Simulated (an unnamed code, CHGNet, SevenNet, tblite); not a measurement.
# Wurtzite AlN, elastic constant C33

Reference value: 388 GPa (measured, temperature not stated, not corrected to a static lattice; as tabulated in Oses et al. (2018), arXiv:1811.08464).

**Question.** What do GFN1-xTB, CHGNet 0.3.0, SevenNet-0, SevenNet-l3i5, LDA, PBE, PBEsol, r²SCAN give, and how far is each from the reference?

**Answer.** 
```tsv
level (code)	value (GPa)	cell (Å³/atom)	difference (%)
GFN1-xTB (tblite)	179	12.96	-54
CHGNet 0.3.0 (CHGNet)	308	10.63	-21
SevenNet-0 (SevenNet)	325	10.62	-16.2
SevenNet-l3i5 (SevenNet)	347	10.63	-10.6
LDA (unnamed code)	370	10.21	-4.6
PBE (unnamed code)	353	10.65	-9.0
PBEsol (unnamed code)	354	10.46	-8.8
r²SCAN (unnamed code)	385	10.40	-0.8
```

The reference's temperature isn't stated, so close values are not ranked against it. Off by more than 25 % (a bound picked here): GFN1-xTB (-54 %).

The reference has no zero-point or thermal correction, while the calculations are for a static lattice, so the differences are not the levels' errors alone. A static lattice is as a rule stiffer than a warm one, by over a tenth in soft solids.  GFN1-xTB: the method was fitted mainly to molecules. GFN1-xTB: the run uses a supercell at the zone centre in place of a k mesh. Each level is taken at its own relaxed cell. Cutoffs differ between the levels. The unnamed code's density-functional and Hartree–Fock values are scalar-relativistic unless marked +SOC, with PAW data made under PBE.

Machine-learned potentials (CHGNet 0.3.0, SevenNet-0, SevenNet-l3i5) are trained on DFT data, which may include these solids.

Differences are worked out from the printed values.

The unnamed code is a first-principles code.
